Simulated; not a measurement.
Total density of states per atom from DFT-PBE with PAW potentials, in 0.25 eV bins, energy from the valence-band maximum:

```
E (eV) | states/eV/atom
    -7.87 | #### 0.14
    -7.62 | #### 0.13
    -7.37 | #### 0.12
    -7.12 | ### 0.11
    -6.87 | ### 0.10
    -6.62 | ### 0.11
    -6.37 | ######### 0.30
    -6.12 | ############# 0.43
    -5.87 | ################## 0.58
    -5.62 | ################# 0.56
    -5.37 | ######################### 0.81
    -5.12 | ############### 0.48
    -4.87 | ########### 0.34
    -4.62 | ############ 0.37
    -4.37 | ############# 0.42
    -4.12 | ################### 0.63
    -3.87 | ###################### 0.71
    -3.62 | ####################### 0.75
    -3.37 | ######################## 0.76
    -3.12 | ############## 0.44
    -2.87 | ########## 0.32
    -2.62 | ############# 0.43
    -2.37 | ############### 0.48
    -2.12 | ##################### 0.66
    -1.87 | ######################## 0.78
    -1.62 | ########################## 0.82
    -1.37 | ############### 0.48
    -1.12 | ########### 0.35
    -0.87 | #### 0.14
    -0.62 | ## 0.06
    -0.37 | # 0.03
    -0.12 |  0.01
     0.13 |  0.00
     0.38 | # 0.02
     0.63 | ######## 0.27
     0.88 | ############## 0.44
     1.13 | ############# 0.42
     1.38 | ################ 0.53
     1.63 | ########################## 0.84
     1.88 | ######################### 0.82
     2.13 | ############################## 0.97
     2.38 | ########################## 0.84
     2.63 | ############################ 0.90
     2.88 | ####################### 0.74
     3.13 | ##################### 0.68
     3.38 | ################## 0.59
     3.63 | ################### 0.63
     3.88 | ################ 0.51
     4.13 | ############### 0.49
     4.38 | ############### 0.49
     4.63 | ################ 0.52
     4.88 | ################### 0.62
```

Problem. Pick the material that matches.
A. CdS, wurtzite
B. HfSiO4, I4_1/amd (Hf on 4a, Si on 4b, O on 16h)
C. P, black phosphorus
D. La2S3O12, R-3c (La on 12c, S on 18e, O on 36f, O on 36f)

Solution. C, P, black phosphorus. Top 1 eV of the valence band: P 3p 87 %, P 3s 10 %. Bottom 1 eV of the conduction band: P 3p 73 %, P 3s 16 %, outside the projected shells 11 %. Projections are on Löwdin-orthogonalised atomic valence shells; empty p or d shells of many metals are not among them.

Space group Cmce (black phosphorus). The cell was relaxed with PBE under the symmetry of its start. The volume lies 12 % above the measured one (temperature not stated; as given in S. Appalakondaiah, G. Vaitheeswaran, S. Lebègue et al., Physical Review B (2012), arXiv:1211.3512). A crystal of weakly bound layers computed without a dispersion correction: the cell and the soft elastic constants depend strongly on that.

Potentials: the earlier of the program's two PAW sets.
